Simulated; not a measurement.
**PF (triplet): one geometry, many settings**

What do other methods and options give for PF (triplet) at this geometry, and how long do they take?

Program: an electronic-structure code, Gaussian basis. Level of theory: the settings change from run to run. These are calculated values, not measurements.

19 further runs of the same task are left out: 8 that didn't finish, 11 set aside as unsound or not needed.

### 1 The system

The geometry is a PBE0/def2-TZVP stationary point (not a proven minimum).

2 atoms, charge 0, spin multiplicity 3.

Atoms are counted from 1 here; the program's logs count them from 0.

Bond lengths: F1–P2 1.593 Å.

### 2 MRCISD+Q(relaxed)(6,5)/6-31G

Contents of in.yaml:

```yaml
crystal:
  periodic: [false, false, false]
  atoms:
    - {symbol: F, position_ang: [0.000000, 0.000000, 0.000000]}
    - {symbol: P, position_ang: [0.000000, 0.000000, 1.593400]}
basis:
  gaussian: {orbitals: 6-31G}
magnetization: {spin_polarized: false, initial_magnetization: 2}
correlation: {method: fic_mrcisd_q_relaxed, electrons: outside_noble_gas, active_space: {window: {electrons: 6, orbitals: 5}, states: [{multiplicity: 3, weights: [0.5, 1]}, {multiplicity: 5, weights: [1]}], root: 0}}
```

On the command line:

```bash
$ dft run in.yaml --threads 1 --pin off --events-out ev --progress --plain --max-ram 2393MiB
```

What it wrote:

```text
Functional definition: HF
  name "HF"
  cite "Fock, Z. Phys. 61, 126 (1930) doi:10.1007/BF01340294"
  parent pbe
  exchange = exact_x
  correlation = 0
393 factors; integrals over basis functions are off by at most 4.0e-8 eV
mean field evaluation 1: about -11974.2889 eV, gradient 1.8e1 eV
mean field evaluation 2: about -11974.4037 eV, gradient 1.9e1 eV
mean field evaluation 4: about -11975.2958 eV, gradient 1.8e0 eV
mean field evaluation 8: about -11975.3174 eV, gradient 1.0e-1 eV
mean field -11975.31745482 eV, -440.0847993029 hartree, gradient 2.3e-6 eV, S^2 2.000000; 0 other end points of the search recorded, 0 dependent functions left out
reference -11975.31745482 eV, -440.0847993029 hartree; 13, 11 occupied and 9, 11 virtual orbitals, 393 factors
state -11975.53767071 eV, -440.0928920874 hartree
state -11970.68948297 eV, -439.9147244745 hartree
contracted CI cycle   1: correlation -0.00000000 eV, -0.0000000000 hartree, residual 2.10e1 eV
contracted CI cycle   2: correlation -3.74942612 eV, -0.1377888686 hartree, residual 3.48e0 eV
contracted CI cycle   3: correlation -3.91318750 eV, -0.1438069881 hartree, residual 1.51e0 eV
contracted CI cycle   4: correlation -3.94218008 eV, -0.1448724458 hartree, residual 5.14e-1 eV
contracted CI cycle   5: correlation -3.94595527 eV, -0.1450111816 hartree, residual 1.74e-1 eV
contracted CI cycle   6: correlation -3.94663572 eV, -0.1450361874 hartree, residual 7.16e-2 eV
contracted CI cycle   7: correlation -3.94673060 eV, -0.1450396745 hartree, residual 2.78e-2 eV
contracted CI cycle   8: correlation -3.94674217 eV, -0.1450400997 hartree, residual 8.02e-3 eV
contracted CI cycle   9: correlation -3.94674313 eV, -0.1450401349 hartree, residual 2.34e-3 eV
contracted CI cycle  10: correlation -3.94674321 eV, -0.1450401379 hartree, residual 6.99e-4 eV
state -11975.53767071 eV, -440.0928920874 hartree; corrected -11979.67485229 eV, -440.2449307065 hartree
contracted CI cycle   1: correlation -0.00000000 eV, -0.0000000000 hartree, residual 2.11e1 eV
contracted CI cycle   2: correlation -3.90185123 eV, -0.1433903881 hartree, residual 3.59e0 eV
contracted CI cycle   3: correlation -4.09282955 eV, -0.1504087117 hartree, residual 1.45e0 eV
contracted CI cycle   4: correlation -4.12256941 eV, -0.1515016316 hartree, residual 5.63e-1 eV
contracted CI cycle   5: correlation -4.12750778 eV, -0.1516831132 hartree, residual 2.33e-1 eV
contracted CI cycle   6: correlation -4.12875384 eV, -0.1517289050 hartree, residual 1.05e-1 eV
contracted CI cycle   7: correlation -4.12895973 eV, -0.1517364712 hartree, residual 4.17e-2 eV
contracted CI cycle   8: correlation -4.12898616 eV, -0.1517374427 hartree, residual 1.02e-2 eV
contracted CI cycle   9: correlation -4.12898789 eV, -0.1517375062 hartree, residual 3.01e-3 eV
contracted CI cycle  10: correlation -4.12898803 eV, -0.1517375113 hartree, residual 9.08e-4 eV
state -11970.68948297 eV, -439.9147244745 hartree; corrected -11975.05140709 eV, -440.0750222293 hartree
state -11967.95117270 eV, -439.8140934282 hartree
contracted CI cycle   1: correlation 0.00000000 eV, 0.0000000000 hartree, residual 2.08e1 eV
contracted CI cycle   2: correlation -3.68789908 eV, -0.1355277914 hartree, residual 3.20e0 eV
contracted CI cycle   3: correlation -3.84118093 eV, -0.1411607954 hartree, residual 1.31e0 eV
contracted CI cycle   4: correlation -3.86663847 eV, -0.1420963430 hartree, residual 3.89e-1 eV
contracted CI cycle   5: correlation -3.86960775 eV, -0.1422054619 hartree, residual 1.40e-1 eV
contracted CI cycle   6: correlation -3.87005320 eV, -0.1422218320 hartree, residual 6.01e-2 eV
contracted CI cycle   7: correlation -3.87011843 eV, -0.1422242289 hartree, residual 1.79e-2 eV
contracted CI cycle   8: correlation -3.87012377 eV, -0.1422244253 hartree, residual 4.79e-3 eV
contracted CI cycle   9: correlation -3.87012416 eV, -0.1422244396 hartree, residual 1.40e-3 eV
contracted CI cycle  10: correlation -3.87012419 eV, -0.1422244407 hartree, residual 3.84e-4 eV
state -11967.95117270 eV, -439.8140934282 hartree; corrected -11972.00318456 eV, -439.9630021173 hartree
Total energy: -11979.67485229 eV, -440.2449307065 hartree
```

Run time: 1.1 s. Hardware: 1 thread of Arm Neoverse V2, shared host.

From the report: 24 determinants; active occupations (of the averaged states) 1.99, 1.58, 1.00, 0.80, 0.63.

### 3 MRCISD+Q(relaxed)(2,3)/STO-3G

Contents of in.yaml:

```yaml
crystal:
  periodic: [false, false, false]
  atoms:
    - {symbol: F, position_ang: [0.000000, 0.000000, 0.000000]}
    - {symbol: P, position_ang: [0.000000, 0.000000, 1.593400]}
basis:
  gaussian: {orbitals: STO-3G, fitting: {mean_field: def2-universal-jkfit}}
magnetization: {spin_polarized: false, initial_magnetization: 2}
correlation: {method: fic_mrcisd_q_relaxed, electrons: valence, active_space: {window: {electrons: 2, orbitals: 3}, states: [{multiplicity: 3, weights: [1, 1]}], root: 1}}
scf: {lower_state_search: full}
```

Launched as before.

What it wrote:

```text
Functional definition: HF
  name "HF"
  cite "Fock, Z. Phys. 61, 126 (1930) doi:10.1007/BF01340294"
  parent pbe
  exchange = exact_x
  correlation = 0
205 factors; integrals over basis functions are off by at most 8.1e-3 eV
mean field evaluation 1: about -11833.9036 eV, gradient 1.0e1 eV
mean field evaluation 2: about -11834.3285 eV, gradient 3.5e0 eV
mean field evaluation 4: about -11834.4628 eV, gradient 3.9e-1 eV
mean field evaluation 8: about -11800.1627 eV, gradient 7.7e0 eV
mean field evaluation 16: about -11815.0200 eV, gradient 7.5e0 eV
mean field evaluation 32: about -11813.4737 eV, gradient 6.6e1 eV
mean field evaluation 64: about -11825.9610 eV, gradient 6.0e0 eV
mean field -11834.46389515 eV, -434.9085264591 hartree, gradient 4.4e-6 eV, S^2 2.000000; 5 other end points of the search recorded, 0 dependent functions left out
reference -11834.46389515 eV, -434.9085264591 hartree; 13, 11 occupied and 1, 3 virtual orbitals, 205 factors
state -11834.28504365 eV, -434.9019537875 hartree
state -11826.49536108 eV, -434.6156882332 hartree
contracted CI cycle   1: correlation 0.00000000 eV, 0.0000000000 hartree, residual 7.72e0 eV
contracted CI cycle   2: correlation -1.10323430 eV, -0.0405431128 hartree, residual 2.09e0 eV
contracted CI cycle   3: correlation -1.26970649 eV, -0.0466608528 hartree, residual 5.51e-1 eV
contracted CI cycle   4: correlation -1.27876947 eV, -0.0469939114 hartree, residual 1.46e-1 eV
contracted CI cycle   5: correlation -1.27972518 eV, -0.0470290330 hartree, residual 7.07e-2 eV
contracted CI cycle   6: correlation -1.27992008 eV, -0.0470361952 hartree, residual 1.83e-2 eV
contracted CI cycle   7: correlation -1.27992978 eV, -0.0470365520 hartree, residual 5.46e-3 eV
contracted CI cycle   8: correlation -1.27993053 eV, -0.0470365793 hartree, residual 1.62e-3 eV
state -11834.28504365 eV, -434.9019537875 hartree; corrected -11835.60877944 eV, -434.9506001808 hartree
contracted CI cycle   1: correlation 0.00000000 eV, 0.0000000000 hartree, residual 6.64e0 eV
contracted CI cycle   2: correlation -1.74463693 eV, -0.0641142247 hartree, residual 1.62e0 eV
contracted CI cycle   3: correlation -1.87261467 eV, -0.0688173200 hartree, residual 8.94e-1 eV
contracted CI cycle   4: correlation -1.92039539 eV, -0.0705732287 hartree, residual 4.17e-1 eV
contracted CI cycle   5: correlation -1.93539490 eV, -0.0711244507 hartree, residual 3.09e-1 eV
contracted CI cycle   6: correlation -1.95966026 eV, -0.0720161861 hartree, residual 5.92e-1 eV
contracted CI cycle   7: correlation -1.97670104 eV, -0.0726424233 hartree, residual 3.51e-1 eV
contracted CI cycle   8: correlation -1.98403424 eV, -0.0729119136 hartree, residual 1.88e-1 eV
contracted CI cycle   9: correlation -1.98524862 eV, -0.0729565410 hartree, residual 5.89e-2 eV
contracted CI cycle  10: correlation -1.98536162 eV, -0.0729606940 hartree, residual 1.84e-2 eV
contracted CI cycle  11: correlation -1.98537221 eV, -0.0729610831 hartree, residual 7.57e-3 eV
contracted CI cycle  12: correlation -1.98537502 eV, -0.0729611862 hartree, residual 3.78e-3 eV
contracted CI cycle  13: correlation -1.98537583 eV, -0.0729612161 hartree, residual 2.00e-3 eV
contracted CI cycle  14: correlation -1.98537625 eV, -0.0729612314 hartree, residual 2.46e-3 eV
contracted CI cycle  15: correlation -1.98537681 eV, -0.0729612522 hartree, residual 2.03e-3 eV
contracted CI cycle  16: correlation -1.98537706 eV, -0.0729612611 hartree, residual 9.17e-4 eV
contracted CI cycle  17: correlation -1.98537710 eV, -0.0729612626 hartree, residual 3.04e-4 eV
contracted CI cycle  18: correlation -1.98537710 eV, -0.0729612627 hartree, residual 9.15e-5 eV
contracted CI cycle  19: correlation -1.98537710 eV, -0.0729612627 hartree, residual 4.05e-5 eV
state -11826.49536108 eV, -434.6156882332 hartree; corrected -11829.26840638 eV, -434.7175957685 hartree
Total energy: -11829.26840638 eV, -434.7175957685 hartree
```

It took 0.27 s on 1 thread of Arm Neoverse V2, shared host.

From the report: 2 determinants; active occupations (of the averaged states) 1.00, 0.50, 0.50.

### 4 CCSD(T) on ROHF/aug-cc-pVDZ

Contents of in.yaml:

```yaml
crystal:
  periodic: [false, false, false]
  atoms:
    - {symbol: F, position_ang: [0.000000, 0.000000, 0.000000]}
    - {symbol: P, position_ang: [0.000000, 0.000000, 1.593400]}
basis:
  gaussian: {orbitals: aug-cc-pVDZ}
magnetization: {spin_polarized: false, initial_magnetization: 2}
correlation: {method: ccsd_t, electrons: outside_noble_gas, diis_vectors: 4}
output: {forces: true}
```

The command is unchanged.

What it wrote:

```text
Functional definition: HF
  name "HF"
  cite "Fock, Z. Phys. 61, 126 (1930) doi:10.1007/BF01340294"
  parent pbe
  exchange = exact_x
  correlation = 0
489 factors; integrals over basis functions are off by at most 1.2e-3 eV
mean field evaluation 1: about -11976.6475 eV, gradient 2.1e1 eV
mean field evaluation 2: about -11976.6675 eV, gradient 2.1e1 eV
mean field evaluation 4: about -11977.7476 eV, gradient 2.2e0 eV
mean field evaluation 8: about -11977.7630 eV, gradient 8.1e-2 eV
mean field evaluation 16: about -11977.7296 eV, gradient 4.3e-1 eV
mean field -11977.76301207 eV, -440.1746718742 hartree, gradient 4.6e-6 eV, S^2 2.000000; 0 other end points of the search recorded, 0 dependent functions left out
6 core orbitals not correlated: weight in the atoms' cores, before any rotation towards them, 1.000 or more for the frozen orbitals, at most 0.000 for the correlated occupied ones
reference -11977.76301207 eV, -440.1746718742 hartree; 7, 5 occupied and 37, 39 virtual orbitals, 489 factors
second order -7.88774669 eV of doubles, -0.08066952 eV of singles
cycle   1  -8.09531297 eV  change   -1.2e-1 eV  update   8.5e-2
cycle   2  -8.33015538 eV  change   -2.3e-1 eV  update   2.7e-2
cycle   3  -8.39636115 eV  change   -6.6e-2 eV  update   1.5e-2
cycle   4  -8.39409823 eV  change    2.3e-3 eV  update   4.1e-3
cycle   5  -8.39380994 eV  change    2.9e-4 eV  update   2.0e-3
cycle   6  -8.39395465 eV  change   -1.4e-4 eV  update   6.4e-4
cycle   7  -8.39400147 eV  change   -4.7e-5 eV  update   2.4e-4
cycle   8  -8.39411097 eV  change   -1.1e-4 eV  update   6.0e-5
cycle   9  -8.39415517 eV  change   -4.4e-5 eV  update   2.3e-5
cycle  10  -8.39416567 eV  change   -1.1e-5 eV  update   1.1e-5
cycle  11  -8.39417535 eV  change   -9.7e-6 eV  update   4.9e-6
cycle  12  -8.39417594 eV  change   -5.9e-7 eV  update   2.4e-6
cycle  13  -8.39417592 eV  change    1.7e-8 eV  update   1.1e-6
perturbative correction -0.22358253 eV, -0.0082165065 hartree
the calculation of the forces begins
mean field evaluation 32: about -11977.7303 eV, gradient 3.3e-1 eV
Total energy: -11986.38077052 eV, -440.4913686561 hartree
Atom 0 at     0.000000     0.000000     0.000000 Å, force    -0.000000    -0.000000    -2.394714 eV/Å
Atom 1 at     0.000000     0.000000     1.593400 Å, force     0.000000     0.000000     2.394714 eV/Å
Dipole moment:    -0.000000    -0.000000     0.178179 e Å
```

Wall time 3.6 s (1 thread of Arm Neoverse V2, shared host).

From the report: correlation -8.6178 eV; T1 0.021; largest double amplitude 0.04.

### 5 CCSD(T) on ROHF/6-31G

Contents of in.yaml:

```yaml
crystal:
  periodic: [false, false, false]
  atoms:
    - {symbol: F, position_ang: [0.000000, 0.000000, 0.000000]}
    - {symbol: P, position_ang: [0.000000, 0.000000, 1.593400]}
basis:
  gaussian: {orbitals: 6-31G, fitting: {mean_field: def2-universal-jkfit}}
magnetization: {spin_polarized: false, initial_magnetization: 2}
correlation: {method: ccsd_t, electrons: all}
output: {forces: true}
```

Same command.

What it wrote:

```text
Functional definition: HF
  name "HF"
  cite "Fock, Z. Phys. 61, 126 (1930) doi:10.1007/BF01340294"
  parent pbe
  exchange = exact_x
  correlation = 0
205 factors; integrals over basis functions are off by at most 3.0e-3 eV
mean field evaluation 1: about -11974.4300 eV, gradient 1.8e1 eV
mean field evaluation 2: about -11974.9920 eV, gradient 1.3e1 eV
mean field evaluation 4: about -11975.3147 eV, gradient 3.9e-1 eV
mean field evaluation 8: about -11974.4300 eV, gradient 1.8e1 eV
mean field -11975.31559916 eV, -440.0847311085 hartree, gradient 4.4e-7 eV, S^2 2.000000; 0 other end points of the search recorded, 0 dependent functions left out
mean field evaluation 16: about -11975.3528 eV, gradient 1.9e0 eV
reference -11975.31559916 eV, -440.0847311085 hartree; 13, 11 occupied and 9, 11 virtual orbitals, 205 factors
second order -4.27464785 eV of doubles, -0.04760634 eV of singles
cycle   1  -4.24905339 eV  change    7.5e-2 eV  update   7.0e-2
cycle   2  -4.40251472 eV  change   -1.5e-1 eV  update   2.1e-2
cycle   3  -4.45244868 eV  change   -5.0e-2 eV  update   1.4e-2
cycle   4  -4.44844949 eV  change    4.0e-3 eV  update   4.1e-3
cycle   5  -4.44881615 eV  change   -3.7e-4 eV  update   1.4e-3
cycle   6  -4.44886623 eV  change   -5.0e-5 eV  update   3.1e-4
cycle   7  -4.44883692 eV  change    2.9e-5 eV  update   9.6e-5
cycle   8  -4.44884745 eV  change   -1.1e-5 eV  update   3.9e-5
cycle   9  -4.44885226 eV  change   -4.8e-6 eV  update   1.4e-5
cycle  10  -4.44885142 eV  change    8.4e-7 eV  update   6.3e-6
cycle  11  -4.44885289 eV  change   -1.5e-6 eV  update   2.5e-6
cycle  12  -4.44885223 eV  change    6.6e-7 eV  update   8.2e-7
perturbative correction -0.06613725 eV, -0.0024304992 hartree
the calculation of the forces begins
Total energy: -11979.83058864 eV, -440.2506539118 hartree
Atom 0 at     0.000000     0.000000     0.000000 Å, force    -0.000000    -0.000000    -5.075097 eV/Å
Atom 1 at     0.000000     0.000000     1.593400 Å, force     0.000000     0.000000     5.075097 eV/Å
Dipole moment:    -0.000000    -0.000000     0.314705 e Å
```

Wall time 0.84 s (1 thread of Arm Neoverse V2, shared host).

From the report: correlation -4.5150 eV; T1 0.015; largest double amplitude 0.05.

### 6 HF/6-31G

Contents of in.yaml:

```yaml
crystal:
  periodic: [false, false, false]
  atoms:
    - {symbol: F, position_ang: [0.000000, 0.000000, 0.000000]}
    - {symbol: P, position_ang: [0.000000, 0.000000, 1.593400]}
basis:
  gaussian: {orbitals: 6-31G}
magnetization: {spin_polarized: false, initial_magnetization: 2}
hamiltonian: {xc: hf}
accuracy: high
scf: {lower_state_search: off}
output: {orbitals: {seedname: orbitals}}
```

Same command.

What it wrote:

```text
Functional definition: HF
  name "HF"
  cite "Fock, Z. Phys. 61, 126 (1930) doi:10.1007/BF01340294"
  parent pbe
  exchange = exact_x
  correlation = 0
these checks for a lower state are left out or cut short: stability, starts, cluster_reference, orbital_swaps, neighbouring_geometries, increment
400 factors; integrals over basis functions are off by at most 4.1e-9 eV
mean field evaluation 1: about -11974.2768 eV, gradient 1.8e1 eV
mean field evaluation 2: about -11974.3997 eV, gradient 1.9e1 eV
mean field evaluation 4: about -11975.2956 eV, gradient 1.8e0 eV
mean field evaluation 8: about -11975.3174 eV, gradient 1.1e-1 eV
mean field evaluation 16: about -11975.3175 eV, gradient 4.4e-8 eV
mean field -11975.31745483 eV, -440.0847993035 hartree, gradient 4.4e-8 eV, S^2 2.000000; 0 other end points of the search recorded, 0 dependent functions left out
reference -11975.31745483 eV, -440.0847993035 hartree; 13, 11 occupied and 9, 11 virtual orbitals, 400 factors
Total energy: -11975.31745483 eV, -440.0847993035 hartree
Checks for a lower state left out: stability, starts, cluster_reference, orbital_swaps, neighbouring_geometries, increment
```

Wall time 0.12 s (1 thread of Arm Neoverse V2, shared host).

### 7 CCSDT(Q)/B on ROHF/6-31G

in.yaml, as its differences from that of step 6:

```diff
@@ -8,5 +8,3 @@
 magnetization: {spin_polarized: false, initial_magnetization: 2}
-hamiltonian: {xc: hf}
-accuracy: high
-scf: {lower_state_search: off}
-output: {orbitals: {seedname: orbitals}}
+correlation: {method: ccsdt_q_b, electrons: outside_noble_gas}
+output: {forces: true}
```

Same command.

What it wrote:

```text
Functional definition: HF
  name "HF"
  cite "Fock, Z. Phys. 61, 126 (1930) doi:10.1007/BF01340294"
  parent pbe
  exchange = exact_x
  correlation = 0
393 factors; integrals over basis functions are off by at most 4.0e-8 eV
mean field evaluation 1: about -11974.2889 eV, gradient 1.8e1 eV
mean field evaluation 2: about -11974.4037 eV, gradient 1.9e1 eV
mean field evaluation 4: about -11975.2958 eV, gradient 1.8e0 eV
mean field evaluation 8: about -11975.3174 eV, gradient 1.0e-1 eV
mean field evaluation 16: about -11974.8415 eV, gradient 1.3e1 eV
mean field -11975.31745482 eV, -440.0847993029 hartree, gradient 2.3e-6 eV, S^2 2.000000; 0 other end points of the search recorded, 0 dependent functions left out
mean field evaluation 32: about -11975.4057 eV, gradient 1.4e-3 eV
6 core orbitals not correlated: weight in the atoms' cores, before any rotation towards them, 1.000 or more for the frozen orbitals, at most 0.000 for the correlated occupied ones
reference -11975.31745482 eV, -440.0847993029 hartree; 7, 5 occupied and 9, 11 virtual orbitals, 393 factors
second order -4.14914719 eV of doubles, -0.04733642 eV of singles
cycle   1  -4.13391129 eV  change    6.4e-2 eV  update   7.4e-2
cycle   2  -4.30858914 eV  change   -1.7e-1 eV  update   3.5e-2
cycle   3  -4.40473216 eV  change   -9.6e-2 eV  update   1.8e-2
cycle   4  -4.40712172 eV  change   -2.4e-3 eV  update   5.8e-3
cycle   5  -4.40423534 eV  change    2.9e-3 eV  update   3.2e-3
cycle   6  -4.40520005 eV  change   -9.6e-4 eV  update   7.6e-4
cycle   7  -4.40547779 eV  change   -2.8e-4 eV  update   2.7e-4
cycle   8  -4.40537640 eV  change    1.0e-4 eV  update   1.2e-4
cycle   9  -4.40533279 eV  change    4.4e-5 eV  update   4.7e-5
cycle  10  -4.40534989 eV  change   -1.7e-5 eV  update   2.1e-5
cycle  11  -4.40534149 eV  change    8.4e-6 eV  update   1.1e-5
cycle  12  -4.40534596 eV  change   -4.5e-6 eV  update   5.6e-6
cycle  13  -4.40534607 eV  change   -1.1e-7 eV  update   2.7e-6
cycle  14  -4.40534570 eV  change    3.7e-7 eV  update   8.2e-7
perturbative correction -0.01026945 eV, -0.0003773953 hartree
the calculation of the forces begins
Total energy: -11979.73306997 eV, -440.2470701668 hartree
Atom 0 at     0.000000     0.000000     0.000000 Å, force    -0.000000    -0.000000    -5.112311 eV/Å
Atom 1 at     0.000000     0.000000     1.593400 Å, force     0.000000     0.000000     5.112311 eV/Å
Dipole moment:    -0.000000     0.000000     0.311968 e Å
```

Run time: 13 s. Hardware: 1 thread of Arm Neoverse V2, shared host; peak memory 0.3 GiB.

From the report: correlation -4.4156 eV; T1 0.020; largest double amplitude 0.06.

### 8 All runs side by side

Where basis and cores are those of an earlier FCI/6-31G run (-11979.7332 eV), and the state is the same kind, the miss against it is given.

```
                                                       level         correlated  functions  energy (eV)  from FCI (meV)    time
    MRCISD+Q(relaxed)(6,5)/6-31G (lowest root of an average)  outside noble gas         22  -11979.6749                   1.1 s
MRCISD+Q(relaxed)(2,3)/STO-3G (excited root 1 of an average)            valence         14  -11829.2684                  0.27 s
                                 CCSD(T) on ROHF/aug-cc-pVDZ  outside noble gas         50  -11986.3808                   3.6 s
                                       CCSD(T) on ROHF/6-31G                all         22  -11979.8306                  0.84 s
                                                    HF/6-31G                            22  -11975.3175          4415.7  0.12 s
                                    CCSDT(Q)/B on ROHF/6-31G  outside noble gas         22  -11979.7331             0.1    13 s
```

### 9 What came out

```
quantity                           value
    runs                               6
quickest                HF/6-31G, 0.12 s
 slowest  CCSDT(Q)/B on ROHF/6-31G, 13 s
```

**Reading.** Total energies in different bases, with other cores or another treatment of relativity can't be set against each other. CCSDT(Q)/B on ROHF/6-31G took 109 times as long as HF/6-31G; the jobs differ in more than the method. Hartree-Fock, CASSCF and CASCI lack dynamic correlation by design.
